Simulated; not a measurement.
# C₂H₂Cl₄: reading failed and doubtful runs

Aim: try 3 inputs for C₂H₂Cl₄ as typed, read how each ends, and find what has to change.

Computed with an electronic-structure code, Gaussian basis. Level: the settings change from run to run.

### 1 The molecule

An earlier PBE0-D4/def2-TZVP relaxation fixed the geometry.

SMILES `ClC(Cl)C(Cl)Cl`, 8 atoms, charge 0, spin multiplicity 1.

Atoms are counted from 1 here; the program's logs count them from 0.

Bond lengths: Cl1–C2 1.766 Å, C2–Cl3 1.766 Å, C2–C4 1.526 Å, C2–H7 1.088 Å, C4–Cl5 1.766 Å, C4–Cl6 1.766 Å, C4–H8 1.088 Å. Angles: Cl1–C2–Cl3 109.8°, Cl1–C2–C4 110.2°, Cl1–C2–H7 108.0°, Cl3–C2–C4 110.2°, Cl3–C2–H7 108.0°, C4–C2–H7 110.5°, C2–C4–Cl5 110.2°, C2–C4–Cl6 110.2°, C2–C4–H8 110.5°, Cl5–C4–Cl6 109.8°, Cl5–C4–H8 108.0°, Cl6–C4–H8 108.0°.

As a file:

```xyz
8
charge 0, multiplicity 1
Cl   -0.16997   -2.07786    0.53439
C     0.54713   -0.51290    0.14181
Cl    1.60995   -0.67494   -1.25876
C    -0.54713    0.51291   -0.14181
Cl    0.16998    2.07788   -0.53433
Cl   -1.60999    0.67491    1.25874
H     1.15284   -0.19840    0.98910
H    -1.15281    0.19843   -0.98913
```

### 2 Try 1

in.yaml

```yaml
crystal:
  periodic: [false, false, false]
  atoms:
    - {symbol: Cl, position_ang: [-0.169968, -2.077862, 0.534391]}
    - {symbol: C, position_ang: [0.547131, -0.512904, 0.141810]}
    - {symbol: Cl, position_ang: [1.609952, -0.674943, -1.258764]}
    - {symbol: C, position_ang: [-0.547128, 0.512911, -0.141809]}
    - {symbol: Cl, position_ang: [0.169981, 2.077881, -0.534328]}
    - {symbol: Cl, position_ang: [-1.609988, 0.674909, 1.258737]}
    - {symbol: H, position_ang: [1.152835, -0.198398, 0.989104]}
    - {symbol: H, position_ang: [-1.152805, 0.198426, -0.989129]}
basis:
  gaussian: {orbitals: def2-mTZVPP, fitting: {mean_field: def2-universal-jkfit}}
hamiltonian: {xc: {name: PBE0}, dispersion: d4}
```

Started as:

```sh
> dft run in.yaml --threads 4 --pin off --events-out ev --progress --plain --max-ram 10444MiB
```

Standard output:

```text
Functional definition: PBE0
  name "PBE0"
  cite "Adamo & Barone, J. Chem. Phys. 110, 6158 (1999) doi:10.1063/1.478522"
  cite "Perdew, Burke & Ernzerhof, Phys. Rev. Lett. 77, 3865 (1996) doi:10.1103/PhysRevLett.77.3865"
  parent pbe
  parameter a = 0.25
  parameter kappa = 0.804
  parameter beta = 0.06672455060314922
  exchange = (1 - a)*pbe_x(kappa = kappa, mu = beta*pi^2/3) + a*exact_x
  correlation = pbe_c(beta = beta)
698 factors; integrals over basis functions are off by at most 2.0e-1 eV
mean field evaluation 1: about -52178.5594 eV, gradient 2.3e1 eV
mean field evaluation 2: about -52177.3793 eV, gradient 3.2e1 eV
mean field evaluation 4: about -52179.7860 eV, gradient 5.7e-1 eV
mean field evaluation 8: about -52179.7899 eV, gradient 4.7e-3 eV
mean field -52179.78991930 eV, -1917.5719108023 hartree, gradient 2.8e-5 eV, S^2 0.000000; 0 other end points of the search recorded, 0 dependent functions left out
reference -52179.78994645 eV, -1917.5719118002 hartree; 41, 41 occupied and 115, 115 virtual orbitals, 698 factors
Total energy: -52180.05835390 eV, -1917.5817755920 hartree
```

Wall time 1.7 s (4 threads of Arm Neoverse V1, shared host); peak memory 0.29 GiB.

The program accepted this input and the run converged.

### 3 Try 2

in.yaml

```yaml
crystal:
  periodic: [false, false, false]
  atoms:
    - {symbol: Cl, position_ang: [-0.321193, -3.926591, 1.009853]}
    - {symbol: C, position_ang: [1.033929, -0.969248, 0.267982]}
    - {symbol: Cl, position_ang: [3.042369, -1.275458, -2.378721]}
    - {symbol: C, position_ang: [-1.033923, 0.969261, -0.267980]}
    - {symbol: Cl, position_ang: [0.321217, 3.926628, -1.009734]}
    - {symbol: Cl, position_ang: [-3.042438, 1.275393, 2.378669]}
    - {symbol: H, position_ang: [2.178544, -0.374917, 1.869136]}
    - {symbol: H, position_ang: [-2.178487, 0.374970, -1.869185]}
basis:
  gaussian: {orbitals: cc-pVDZ}
hamiltonian: {xc: {name: SVWN5}}
scf: {lower_state_search: light}
```

Launched as before.

Standard output, cut to the lines that bear on the results:

```text
Functional definition: SVWN5
  name "SVWN5"
  cite "Dirac, Proc. Camb. Phil. Soc. 26, 376 (1930) doi:10.1017/S0305004100016108"
  cite "Slater, Phys. Rev. 81, 385 (1951) doi:10.1103/PhysRev.81.385"
  cite "Vosko, Wilk & Nusair, Can. J. Phys. 58, 1200 (1980) doi:10.1139/p80-159"
[...]
1144 factors; integrals over basis functions are off by at most 1.1e-3 eV
[...]
mean field -51990.78962982 eV, -1910.6262782728 hartree, gradient 2.5e-6 eV, S^2 0.000000; 8 other end points of the search recorded, 0 dependent functions left out
reference -51990.78967690 eV, -1910.6262800030 hartree; 41, 41 occupied and 69, 69 virtual orbitals, 1144 factors
Total energy: -51990.78967690 eV, -1910.6262800030 hartree
```

Run time: 7.5 s. Hardware: 4 threads of Arm Neoverse V1, shared host.

What is wrong: It ended without an error, which proves nothing about the input. The coordinates are in bohr but typed as ångström. The shortest distance is 2.06 Å (C4–H8), against 1.09 Å in the relaxed molecule. Its energy is no property of the relaxed molecule. To mend it, multiply the coordinates by 0.529177, or take them from the file in ångström.

### 4 Try 3

in.yaml

```yaml
crystal:
  periodic: [false, false, false]
  atoms:
    - {symbol: Cl, position_ang: [-0.169968, -2.077862, 0.534391]}
    - {symbol: C, position_ang: [0.547131, -0.512904, 0.141810]}
    - {symbol: Cl, position_ang: [1.609952, -0.674943, -1.258764]}
    - {symbol: C, position_ang: [-0.547128, 0.512911, -0.141809]}
    - {symbol: Cl, position_ang: [0.169981, 2.077881, -0.534328]}
    - {symbol: Cl, position_ang: [-1.609988, 0.674909, 1.258737]}
    - {symbol: H, position_ang: [1.152835, -0.198398, 0.989104]}
    - {symbol: H, position_ang: [-1.152805, 0.198426, -0.989129]}
basis:
  gaussian: {orbitals: x2c-TZVPPall, final_grid: {core_spheres: 20, valence_spheres: 16, degree: 47}}
hamiltonian: {xc: {name: wB97M-V}, dispersion: rvv10}
accuracy: high
output: {forces: true}
```

Same command.

Standard output:

```text
Error: invalid value for `hamiltonian.dispersion`: this functional's text states its nonlocal part
```

Wall time 0.05 s (4 threads of Arm Neoverse V1, shared host).

What is wrong: The program refused the input. The dispersion term doesn't go with the functional. 

### 5 Summary

```csv
try,level,ended,cause,time
1,PBE0/def2-mTZVPP,converged,,1.7 s
2,SVWN5/cc-pVDZ,converged,the coordinates are in bohr but typed as ångström,7.5 s
3,wB97M-V/x2c-TZVPPall,refused,the dispersion term doesn't go with the functional,0.05 s
```

In words: 2 converged, 1 refused. A refusal costs no computing time. The dangerous case is the input that converges on a wrong geometry, charge, spin, basis or grid: often only a look at the input shows it.
